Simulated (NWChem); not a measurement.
# H2CO (formaldehyde): levels of theory compared

Wanted: a comparison of 4 runs (HF/STO-3G, HF/3-21G, B3LYP/6-31G*) of H2CO (formaldehyde). 

The calculation is run with NWChem 7.3.0.

2 further runs of the same task are left out: 2 set aside as unsound or not needed.

**Experimental background.**

Formaldehyde is a planar molecule in its electronic ground state, X̃ ¹A₁. The ground-state rotational constants from earlier work, based on microwave frequencies and combination differences, are A″ = 281970.572 ± 0.024 MHz, B″ = 38836.0455 ± 0.0013 MHz and C″ = 34002.2034 ± 0.0012 MHz, as quoted in [1]. A fit to the Doppler-limited ultraviolet 2₀¹4₀³ band of the vapour at 293 K and 50 Pa gives 281970.85 ± 0.27, 38836.53 ± 0.27 and 34002.67 ± 0.16 MHz [1]. The two sets differ by less than 0.5 MHz, though for C″ this is about three times the fit uncertainty; the earlier set is the more precise. All these constants include zero-point motion. Those of the equilibrium structure are higher, by roughly 1 % for A and less for B and C.

The near-ultraviolet absorption leads to the Ã ¹A₂ state, which is pyramidal at equilibrium. Laser absorption at 293 K places the origin of the 2₀¹4₀³ band at 30340.08 cm⁻¹ and that of the 2₀²4₀¹ band at 919120592 ± 48 MHz, where the uncertainty is that of the fit only and the absolute accuracy is about 600 MHz [1]. Both upper levels carry quanta of C=O stretching and out-of-plane bending, so neither origin is a vertical or a 0–0 excitation energy. The upper-state constants A′, B′ and C′ are 246402.8 ± 4.0, 33158.0 ± 1.9 and 30268.8 ± 2.3 MHz for the level 2¹4³, and 259111.6 ± 4.3, 32952.3 ± 3.3 and 29764.4 ± 3.9 MHz for 2²4¹ [1]. Data at the high-wavenumber end were excluded from the 2₀¹4₀³ fit because line positions there were strongly perturbed [1].

Dual-comb spectroscopy of the vapour, at a resolution of 50 GHz, identified individual rovibronic transitions at 873.8, 874.6 and 875.4 THz (each ± 0.1 THz) in the 4₀³ band, and at 884.5 ± 0.2, 885.3 ± 0.2 and 886.2 ± 0.1 THz in the 2₀¹4₀¹ band [2]. These are not band maxima.

Photoionization of the gas, made by pyrolysis of paraformaldehyde, gives an appearance energy of 10.88 ± 0.04 eV for H₂CO⁺, from a linear extrapolation at threshold [3]. The source finds it in excellent agreement with the literature ionization energy [3].

The vibrational frequencies come from molecules in cold solids. In an argon matrix at 11 K, formaldehyde from irradiated methanol ice has its C=O stretch at 1742.1 cm⁻¹ and its CH₂ scissoring mode at 1499.1 cm⁻¹ [5]. Formaldehyde ice at 15 K absorbs near 1727 cm⁻¹ and at 1499 and 1253 cm⁻¹ [4]; the last band is probably the CH₂ rock. Formaldehyde formed from OCS and hydrogen atoms on amorphous water ice at 10 K has bands at 1720 and 1500 cm⁻¹ [6]. The C=O stretch is thus 15 to 22 cm⁻¹ lower in the ices than in argon, presumably through stronger intermolecular interactions, while the scissoring mode hardly moves. For the C=O stretch, the argon value is the closest of these to the free molecule. Harmonic frequencies for both modes lie higher than the observed fundamentals, by roughly 30 cm⁻¹, because of anharmonicity.

Sources

[1] "Spectroscopy of formaldehyde in the 30140-30790cm^-1 range" (2008, arXiv:0804.0207)
[2] "Broadband near-ultraviolet dual comb spectroscopy" (2023, arXiv:2312.07038)
[3] "Experimental Characterization of the Isomer-Selective Generation of the Astrochemically Relevant Hydroxymethylene Radical Cation (HCOH•+/DCOH•+)" (2024, doi:10.1021/acs.jpclett.4c02374)
[4] "H-atom addition and abstraction reactions in mixed CO, H2CO and CH3OH ices: an extended view on complex organic molecule formation" (2016, arXiv:1606.01049)
[5] "VIZSLA -- Versatile Ice Zigzag Sublimation Setup for Laboratory Astrochemistry" (2021, arXiv:2107.00445)
[6] "Successive H-atom addition to solid OCS on compact amorphous solid water" (2021, arXiv:2109.02296)

This is context; the session makes no direct comparison.

## Step 1: The structure to begin with

The species is H2CO (4 atoms), meant as a singlet with charge 0. SMILES: `C=O`. The coordinates come from a PBE0-D4/def2-TZVP relaxation.

Bond lengths: C1–O2 1.195 Å, C1–H3 1.109 Å, C1–H4 1.109 Å. Angles: O2–C1–H3 122.0°, O2–C1–H4 122.0°, H3–C1–H4 116.0°.

## Step 2: Energy and gradient at HF/STO-3G (run 1)

File run.py:

```python
from ase import Atoms
from ase.calculators.nwchem import NWChem

atoms = Atoms('COHH', positions=[
    [-0.002800, -0.002200, -0.003300],
    [0.692000, 0.544400, 0.801300],
    [-0.544800, 0.559700, -0.790500],
    [-0.144300, -1.101900, -0.007500],
])

calc = NWChem(
    label='sp',
    theory='scf',
    memory='2200 mb',
    basis='STO-3G',
    basispar='spherical bse',
    scf={'nopen': '0', 'rhf': None, 'thresh': '1e-08', 'maxiter': '80'},
)
atoms.calc = calc

forces = atoms.get_forces()
print(f"energy = {atoms.get_potential_energy():.6f} eV")
print("forces (eV/A):")
for s, f in zip(atoms.symbols, forces):
    print(f"{s:2s} {f[0]:10.5f} {f[1]:10.5f} {f[2]:10.5f}")
print("dipole (e A):", atoms.get_dipole_moment().round(4))
```

Started as:

```
$ export ASE_NWCHEM_COMMAND="nwchem PREFIX.nwi > PREFIX.nwo"
$ python run.py
```

Log:

```text
energy = -3057.285688 eV
forces (eV/A):
C    -1.43128   -1.12964   -1.65620
O     1.49247    1.17443    1.72809
H     0.04062   -0.32031    0.10367
H    -0.10187    0.27547   -0.17561
dipole (e A): [-0.1821 -0.1432 -0.2109]
```

The calculator wrote sp.nwi:

```
title "sp"

permanent_dir sp

scratch_dir sp

start sp

geometry units angstrom nocenter noautosym noautoz
  C  -2.8000000000000000e-03 -2.2000000000000001e-03 -3.3000000000000000e-03
  O  6.9199999999999995e-01 5.4440000000000000e-01 8.0130000000000001e-01
  H  -5.4479999999999995e-01 5.5969999999999998e-01 -7.9049999999999998e-01
  H  -1.4430000000000001e-01 -1.1019000000000001e+00 -7.4999999999999997e-03
end

memory 2200 mb

basis spherical bse noprint
   * library STO-3G
end

scf
  nopen 0
  rhf
  thresh 1e-08
  maxiter 80
end

task scf gradient
```

sp.nwo:

```text
Northwest Computational Chemistry Package (NWChem) 7.3.0
             --------------------------------------------------------

           Job information
           ---------------

    nwchem branch   = 7.3.0
    use scalapack   = T
    input           = sp.nwi
    prefix          = sp.
    data base       = sp/sp.db
    status          = startup
    nproc           =        1

           Memory information
           ------------------

    heap     =     72089598 doubles =      550.0 Mbytes
    stack    =     72089595 doubles =      550.0 Mbytes
    global   =    144179200 doubles =     1100.0 Mbytes (distinct from heap & stack)
    total    =    288358393 doubles =     2200.0 Mbytes
    verify   = yes
    hardfail = no

[... 121 lines left out ...]
 Convergence threshold     :          1.000E-08
[... 14 lines left out ...]
       Final RHF  results
[... 3 lines left out ...]
      One-electron energy =   -216.430875922806
[... 1 line left out ...]
 Nuclear repulsion energy =     31.458075465033
[... 20 lines left out ...]
                       ROHF Final Molecular Orbital Analysis
[... 125 lines left out ...]
  wavefunction    =   RHF

                         RHF ENERGY GRADIENTS

    atom               coordinates                        gradient
                 x          y          z           x          y          z
   1 C      -0.005291  -0.004157  -0.006236    0.027834   0.021968   0.032208
   2 O       1.307690   1.028767   1.514237   -0.029024  -0.022839  -0.033606
   3 H      -1.029523   1.057680  -1.493828   -0.000790   0.006229  -0.002016
   4 H      -0.272687  -2.082289  -0.014173    0.001981  -0.005357   0.003415

                 ----------------------------------------
                 |  Time  |  1-e(secs)   |  2-e(secs)   |
                 ----------------------------------------
                 |  CPU   |       0.00   |       0.03   |
                 ----------------------------------------
                 |  WALL  |       0.00   |       0.03   |
                 ----------------------------------------

 Task  times  cpu:        0.2s     wall:        0.2s
 Total times  cpu:        0.2s     wall:        0.2s
```

Wall time 1.2 s (1 thread of Intel Xeon Platinum 8488C (Sapphire Rapids), shared host); peak memory 0.099 GiB.

## Step 3: Energy and forces at HF/3-21G (run 2)

File geom.xyz:

```xyz
4

C     -0.002800    -0.002200    -0.003300
O      0.692000     0.544400     0.801300
H     -0.544800     0.559700    -0.790500
H     -0.144300    -1.101900    -0.007500
```

File run.py:

```python
from ase.io import read
from ase.calculators.nwchem import NWChem

atoms = read('geom.xyz')

calc = NWChem(
    label='geom',
    theory='scf',
    memory='2200 mb',
    basis='3-21G',
    basispar='spherical bse',
    scf={'nopen': '0', 'rhf': None, 'thresh': '1e-08', 'maxiter': '80'},
)
atoms.calc = calc

forces = atoms.get_forces()
print("Total energy (eV):", round(atoms.get_potential_energy(), 6))
print("forces (eV/A):")
for s, f in zip(atoms.symbols, forces):
    print(f"{s:2s} {f[0]:10.5f} {f[1]:10.5f} {f[2]:10.5f}")
print("dipole (e A):", atoms.get_dipole_moment().round(4))
```

Started as:

```
$ export ASE_NWCHEM_COMMAND="nwchem PREFIX.nwi > PREFIX.nwo"
$ python run.py
```

Log:

```text
Total energy (eV): -3080.893897
forces (eV/A):
C    -0.92601   -0.73107   -1.07122
O     0.58606    0.46131    0.67841
H     0.33553   -0.55330    0.52024
H     0.00447    0.82306   -0.12742
dipole (e A): [-0.3139 -0.2469 -0.3635]
```

The calculator wrote geom.nwi:

```
title "geom"

permanent_dir geom

scratch_dir geom

start geom

geometry units angstrom nocenter noautosym noautoz
  C  -2.8000000000000000e-03 -2.2000000000000001e-03 -3.3000000000000000e-03
  O  6.9199999999999995e-01 5.4440000000000000e-01 8.0130000000000001e-01
  H  -5.4479999999999995e-01 5.5969999999999998e-01 -7.9049999999999998e-01
  H  -1.4430000000000001e-01 -1.1019000000000001e+00 -7.4999999999999997e-03
end

memory 2200 mb

basis spherical bse noprint
   * library 3-21G
end

scf
  nopen 0
  rhf
  thresh 1e-08
  maxiter 80
end

task scf gradient
```

geom.nwo:

```text
Northwest Computational Chemistry Package (NWChem) 7.3.0
             --------------------------------------------------------

           Job information
           ---------------

    nwchem branch   = 7.3.0
    use scalapack   = T
    input           = geom.nwi
    prefix          = geom.
    data base       = geom/geom.db
    status          = startup
    nproc           =        1

           Memory information
           ------------------

    heap     =     72089598 doubles =      550.0 Mbytes
    stack    =     72089595 doubles =      550.0 Mbytes
    global   =    144179200 doubles =     1100.0 Mbytes (distinct from heap & stack)
    total    =    288358393 doubles =     2200.0 Mbytes
    verify   = yes
    hardfail = no

[... 121 lines left out ...]
 Convergence threshold     :          1.000E-08
[... 13 lines left out ...]
       Final RHF  results
[... 3 lines left out ...]
      One-electron energy =   -216.648303759476
[... 1 line left out ...]
 Nuclear repulsion energy =     31.458075465033
[... 26 lines left out ...]
                       ROHF Final Molecular Orbital Analysis
[... 174 lines left out ...]
  wavefunction    =   RHF

                         RHF ENERGY GRADIENTS

    atom               coordinates                        gradient
                 x          y          z           x          y          z
   1 C      -0.005291  -0.004157  -0.006236    0.018008   0.014217   0.020832
   2 O       1.307690   1.028767   1.514237   -0.011397  -0.008971  -0.013193
   3 H      -1.029523   1.057680  -1.493828   -0.006525   0.010760  -0.010117
   4 H      -0.272687  -2.082289  -0.014173   -0.000087  -0.016006   0.002478

                 ----------------------------------------
                 |  Time  |  1-e(secs)   |  2-e(secs)   |
                 ----------------------------------------
                 |  CPU   |       0.00   |       0.04   |
                 ----------------------------------------
                 |  WALL  |       0.00   |       0.04   |
                 ----------------------------------------

 Task  times  cpu:        0.2s     wall:        0.2s
 Total times  cpu:        0.3s     wall:        0.3s
```

Run time: 1.3 s. Hardware: 1 thread of Intel Xeon Platinum 8488C (Sapphire Rapids), shared host; peak memory 0.099 GiB.

Run 3 isn't shown in full; the table further down has it.

## Step 4: Energy and gradient at B3LYP/6-31G(d) (Cartesian functions) (run 4)

File ch2o.nw:

```
start ch2o
memory 2200 mb

geometry units angstroms noautosym nocenter noautoz
  C       -0.002800      -0.002200      -0.003300
  O        0.692000       0.544400       0.801300
  H       -0.544800       0.559700      -0.790500
  H       -0.144300      -1.101900      -0.007500
end

basis
  C library 6-31G*
  O library 6-31G*
  H library 6-31G*
end

dft
  xc b3lyp
  mult 1
  grid xfine
  convergence energy 1e-08
  iterations 100
  mulliken
  noprint "final vectors analysis"
end

task dft gradient
```

Started as:

```
$ nwchem ch2o.nw > ch2o.out
```

Log:

```text
[...]
          Wavefunction type:  closed shell.
          No. of atoms     :     4
          No. of electrons :    16
[...]
          Charge           :     0
          Spin multiplicity:     1
[...]
          AO basis - number of functions:    34
[...]
              XC Information
              --------------
                         B3LYP Method XC Potential
                     Hartree-Fock (Exact) Exchange  0.200
                        Slater Exchange Functional  0.800 local
                    Becke 1988 Exchange Functional  0.720 non-local
              Lee-Yang-Parr Correlation Functional  0.810
                  VWN I RPA Correlation Functional  0.190 local
[...]
 d= 0,ls=0.0,diis     1   -114.4095174911 -1.46D+02  4.55D-02  7.53D-01     0.6
[...]
 d= 0,ls=0.0,diis     8   -114.5002316737  7.87D-09  4.60D-06  1.08D-07     3.6
         Total DFT energy =     -114.500231673733
      One electron energy =     -217.811946689047
           Coulomb energy =       86.561672867858
    Exchange-Corr. energy =      -14.708033317576
 Nuclear repulsion energy =       31.458075465033
[...]
      Total Density - Mulliken Population Analysis
     ---------------------------------------------
    Atom       Charge   Shell Charges
 -----------   ------   -------------------------------------------------------
    1 C    6     5.92   1.99  0.73  1.97  0.53  0.64  0.05
    2 O    8     8.32   1.99  0.92  2.86  0.98  1.55  0.00
    3 H    1     0.88   0.54  0.35
    4 H    1     0.88   0.54  0.35
[...]
  wavefunction    = closed shell
                         DFT ENERGY GRADIENTS
    atom               coordinates                        gradient
                 x          y          z           x          y          z
   1 C      -0.005291  -0.004157  -0.006236    0.009257   0.007334   0.010701
   2 O       1.307690   1.028767   1.514237   -0.011970  -0.009422  -0.013857
   3 H      -1.029523   1.057680  -1.493828    0.001472   0.000595   0.001799
   4 H      -0.272687  -2.082289  -0.014173    0.001241   0.001493   0.001357
[...]
```

Run time: 5.1 s. Hardware: 1 thread of Intel Xeon Platinum 8488C (Sapphire Rapids), shared host; peak memory 0.12 GiB.

## Step 5: All runs side by side

```tsv
run	level	iteration cap	module	energy (Eh)	dipole moment (D)	HOMO energy (eV)	LUMO energy (eV)	wall time
1	HF/STO-3G	80	scf	-112.353178	1.50	-9.58	7.91	1.2 s
2	HF/3-21G	80	scf	-113.220763	2.59	-11.68	4.10	1.3 s
3	B3LYP/6-31G* (spherical functions)	100	dft	-114.497977	2.14	-7.27	-1.04	4.8 s
4	B3LYP/6-31G* (Cartesian functions)	100	dft	-114.500232	2.14	–	–	5.1 s
```

## Step 6: Summary of results

```
                       quantity          value
            run 4: total energy  -114.50023 Eh
           run 4: dipole moment         2.14 D
run 4: largest force on an atom     1.059 eV/Å
```

In words: The dipole moment (its size) runs from 1.50 D (HF/STO-3G) to 2.59 D (HF/3-21G). Over runs 1, 2, 3 the HOMO–LUMO gap runs from 6.23 eV (B3LYP/6-31G*) to 17.49 eV (HF/STO-3G). The two ends differ in method and basis. In run 1 the basis is minimal, so the values are rough. All runs together took 12 s, the longest 5.1 s.
